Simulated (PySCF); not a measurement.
**NO (nitric oxide) at UB3LYP/def2-TZVPPD**

Aim: the energy change on altering one bond length of NO (nitric oxide) at UB3LYP/def2-TZVPPD, from 2 runs. 

The calculation is run with PySCF 2.14.0.

3 further runs of the same task are left out: 1 that didn't finish, 2 set aside as unsound or not needed. Runs told in other sessions of the task aren't counted.

**Experimental background.**

Nitric oxide is a stable gaseous radical with a regular $^2\Pi$ ground state, the $^2\Pi_{1/2}$ component lying below $^2\Pi_{3/2}$ [1]. Its electric dipole moment is small, $0.15872 \pm 0.00002$ D, a value quoted from earlier work [1].

The rotational and fine-structure constants come from high-resolution spectroscopy, with $1\sigma$ uncertainties. A joint fit to several isotopologues gives $Y_{01} = 51111.1842 \pm 0.0011$ MHz for $^{14}$N$^{16}$O [1]. This Dunham coefficient is close to, but not identical with, the Born–Oppenheimer equilibrium rotational constant. The same fit gives an equilibrium spin-orbit constant of $3695477.03 \pm 0.21$ MHz [1]. For $^{14}$N$^{18}$O in its vibrational ground state, terahertz measurements at room temperature on gas enriched to 97% in $^{18}$O give $3691991.767 \pm 0.053$ MHz [1]. The two differ by about 3485 MHz, mostly because the second is averaged over zero-point vibration; a calculation at the equilibrium bond length is therefore better compared with the first.

The magnetic hyperfine constants of $^{14}$N, measured in $^{14}$N$^{18}$O ($v=0$), are $a = 84.214 \pm 0.039$ MHz for the nuclear spin-orbital term, $b_F = 22.425 \pm 0.14$ MHz for the Fermi contact term, and $c = -58.871 \pm 0.2$ MHz and $d = 112.585 \pm 0.011$ MHz for the dipolar terms [1]. For $^{17}$O, the joint fit gives $a = -173.0583 \pm 0.01$ MHz, $b_F = -35.460 \pm 0.11$ MHz, $c = 92.871 \pm 0.17$ MHz and $d = -206.1216 \pm 0.007$ MHz [1]. All four signs are reversed between the nuclei, as their magnetic moments have opposite signs.

The quadrupole coupling constants of $^{14}$N in $^{14}$N$^{18}$O are $eQq_1 = -1.837 \pm 0.027$ MHz (axial) and $eQq_2 = 23.76 \pm 0.74$ MHz (perpendicular) [1]. The corresponding $^{17}$O values are $-1.425 \pm 0.047$ MHz and $-30.02 \pm 1.6$ MHz [1].

At the nitrogen K-edge, the static soft X-ray absorption spectrum of the gas, recorded with a high-harmonic source, has a strong peak at 399.8 eV and weak peaks around 407.5 eV [2]. They are assigned, with the help of ab initio calculations, to excitation of a nitrogen 1s electron into the $2\pi$ orbital and into Rydberg orbitals, respectively [2]. The measured spectrum agrees well with a synchrotron reference [2].

Sources

[1] "Terahertz spectroscopy of N$^{18}$O and isotopic invariant fit of several nitric oxide isotopologs" (2014, arXiv:1412.4974)
[2] "Real-time observation of electronic, vibrational, and rotational dynamics in nitric oxide with attosecond soft X-ray pulses at 400 eV" (2019, arXiv:1904.10456)

This is context; the session makes no direct comparison.

## Step 1: The molecule

NO has 2 atoms, charge 0, and is taken as a doublet. As SMILES, `[N]=O`. The coordinates come from a GFN2-xTB relaxation.

Bond lengths: N1–O2 1.155 Å.

## Step 2: The energy at UB3LYP/def2-TZVPPD

calc.py reads:

```python
# [N]=O
from pyscf import gto, dft

mol = gto.M(
    atom='''
N       -0.490230       0.179450      -0.247330
O        0.490230      -0.179450       0.247330
''',
    verbose=4,
    charge=0,
    basis='def2-tzvppd',
    max_memory=1860,
    spin=1,
)

mf = dft.UKS(mol)
mf.xc = 'b3lyp'
mf.grids.level = 5
mf.conv_tol = 1e-10
mf.kernel()
if not mf.converged:
    mf = mf.newton().run(mf.mo_coeff, mf.mo_occ)

e_final = mf.e_tot
print('Final energy', e_final)
```

The run is started by

```bash
$ OMP_NUM_THREADS=1 python calc.py
```

Log:

```text
PySCF version 2.14.0

[INPUT] num. atoms = 2
[INPUT] num. electrons = 15
[INPUT] charge = 0
[INPUT] spin (= nelec alpha-beta = 2S) = 1
[INPUT] symmetry False subgroup None
[INPUT] Mole.unit = angstrom
[INPUT] Symbol           X                Y                Z      unit          X                Y                Z       unit  Magmom
[INPUT]  1 N     -0.490230000000   0.179450000000  -0.247330000000 AA   -0.926400438046   0.339111353053  -0.467385962389 Bohr   0.0
[INPUT]  2 O      0.490230000000  -0.179450000000   0.247330000000 AA    0.926400438046  -0.339111353053   0.467385962389 Bohr   0.0

nuclear repulsion = 25.6496318634862
number of shells = 27
number of NR pGTOs = 107
number of NR cGTOs = 77
basis = def2-tzvppd
ecp = {}

******** <class 'pyscf.dft.uks.UKS'> ********
method = UKS
initial guess = minao
damping factor = 0
level_shift factor = 0
DIIS = <class 'pyscf.scf.diis.CDIIS'>
diis_start_cycle = 1
diis_space = 8
diis_damp = 0
SCF conv_tol = 1e-10
SCF conv_tol_grad = None
SCF max_cycles = 50
direct_scf = True
direct_scf_tol = 1e-13
number electrons alpha = 8  beta = 7
XC library pyscf.dft.libxc version 7.0.0
    S. Lehtola, C. Steigemann, M. J.T. Oliveira, and M. A.L. Marques.,  SoftwareX 7, 1–5 (2018)
XC functionals = b3lyp
    P. J. Stephens, F. J. Devlin, C. F. Chabalowski, and M. J. Frisch.,  J. Phys. Chem. 98, 11623 (1994)
radial grids:
    Treutler-Ahlrichs [JCP 102, 346 (1995); DOI:10.1063/1.469408] (M4) radial grids

becke partition: Becke, JCP 88, 2547 (1988); DOI:10.1063/1.454033
pruning grids: <function nwchem_prune>
grids dens level: 5
symmetrized grids: False
atomic radii adjust function: <function treutler_atomic_radii_adjust>
small_rho_cutoff = 0
Set gradient conv threshold to 1e-05
tot grids = 85096
init E= -130.137185161486

[... the frontier-level lines of each cycle are left out ...]



cycle= 1 E= -129.897506667445  delta_E= 0.24  |g|= 0.376  |ddm|= 0.919
cycle= 2 E= -129.605007661944  delta_E= 0.292  |g|= 0.99  |ddm|= 0.503
cycle= 3 E= -129.946873397923  delta_E= -0.342  |g|= 0.045  |ddm|= 0.371
cycle= 4 E= -129.94755501394  delta_E= -0.000682  |g|= 0.014  |ddm|= 0.0314
cycle= 5 E= -129.947626505882  delta_E= -7.15e-05  |g|= 0.00392  |ddm|= 0.00924
cycle= 6 E= -129.947633906155  delta_E= -7.4e-06  |g|= 0.000672  |ddm|= 0.00295
cycle= 7 E= -129.947634660023  delta_E= -7.54e-07  |g|= 0.000309  |ddm|= 0.000985
cycle= 8 E= -129.947634886108  delta_E= -2.26e-07  |g|= 0.000123  |ddm|= 0.000634
cycle= 9 E= -129.947634921863  delta_E= -3.58e-08  |g|= 2.98e-05  |ddm|= 0.000277
cycle= 10 E= -129.947634924419  delta_E= -2.56e-09  |g|= 6.39e-06  |ddm|= 8.27e-05
cycle= 11 E= -129.947634924487  delta_E= -6.74e-11  |g|= 1.26e-06  |ddm|= 1.23e-05
Extra cycle  E= -129.947634924485  delta_E= 2.25e-12  |g|= 2.76e-06  |ddm|= 1.7e-06
converged SCF energy = -129.947634924485  <S^2> = 0.75344006  2S+1 = 2.0034371
Final energy -129.94763492448453
```

Wall time 6.9 s (1 thread of Intel Xeon Platinum 8375C at 2.90GHz (Ice Lake), shared host); peak memory 0.36 GiB.

## Step 3: The distorted shape

job.py reads:

```python
from pyscf import gto, dft

mol = gto.Mole()
mol.atom = [
    ('N', (-1.274595, 0.466569, -0.643057)),
    ('O', (0.490230, -0.179450, 0.247330)),
]
mol.verbose = 3
mol.spin = 1
mol.basis = 'def2-tzvppd'
mol.max_memory = 1860
mol.build()

calc0 = dft.UKS(mol, xc='b3lyp')
calc0.grids.level = 5
calc0.conv_tol = 1e-10
calc0.kernel()
if not calc0.converged:
    calc0 = calc0.newton().run(calc0.mo_coeff, calc0.mo_occ)

energy = calc0.e_tot
print('E = %.10f Eh' % energy)
```

The run is started by

```bash
$ OMP_NUM_THREADS=1 python job.py
```

Log:

```text
converged SCF energy = -129.7232684664  <S^2> = 2.2769354  2S+1 = 3.1792675
E = -129.7232684664 Eh
```

Run time: 12 s. Hardware: 1 thread of Intel Xeon Platinum 8375C at 2.90GHz (Ice Lake), shared host; peak memory 0.36 GiB.

## Step 4: Summary of results

Level: UB3LYP/def2-TZVPPD.

| quantity | value |
| --- | --- |
| first shape: total energy | -129.94763 Eh |
| first shape: dipole moment | 0.10 D |
| first shape: HOMO energy (highest over α and β) | -6.20 eV |
| first shape: LUMO energy (lowest over α and β) | -3.19 eV |
| first shape: ⟨S²⟩ | 0.753 |
| distorted shape: total energy | -129.72327 Eh |
| distorted shape: dipole moment | 0.83 D |
| distorted shape: HOMO energy (highest over α and β) | -8.79 eV |
| distorted shape: LUMO energy (lowest over α and β) | -4.80 eV |
| distorted shape: ⟨S²⟩ | 2.277 |
| energy change with the N1–O2 bond stretched from 1.155 to 2.080 Å | 6.105 eV |

**Reading.** With the N1–O2 bond stretched from 1.155 to 2.080 Å the energy rises by 6.11 eV (589 kJ/mol). The first shape isn't relaxed at this level, so the change isn't measured from a minimum. ⟨S²⟩ (distorted shape) is 2.28 where a pure doublet has 0.75: the reference is spin-contaminated.
